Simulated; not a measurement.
TiAl (L1₀ or tetragonal B2, P4/mmm), plane-wave PAW r²SCAN, all energies at zero smearing, with the estimated change up to a 700 eV cutoff added, with one set of potentials and settings (totals compare only within such a set). Cell of 2 atoms (1 Al, 1 Ti): -3045.688 eV.

```csv
element,reference phase,E (eV/atom)
Al,"Fm-3m, 1 atoms in the cell",-540.4083
Ti,"P6/mmm, 3 atoms in the cell",-2504.3896
```

Formation energy per atom, worked out: (-3045.688 − 1×(-540.4083) − 1×(-2504.3896))/2 = -0.445 eV/atom (-43 kJ per mol of atoms), at 0 K, without zero-point energy or fitted corrections.

Measured, for comparison: ΔH_f (eV/atom) -0.38 [temperature not stated; as given in Rajendra R. Zope, Y. Mishin, Physical review. B, Condensed matter (2003), arXiv:cond-mat/0306298] against -0.45. The calculation is for a static lattice.

The r²SCAN relaxation kept the symmetry of its start; of distortions, only those at the zone centre were tested. No spin polarisation was allowed. The references are the lowest solids computed at this level, not always the standard phases.

Potentials: the later of the program's two PAW sets.
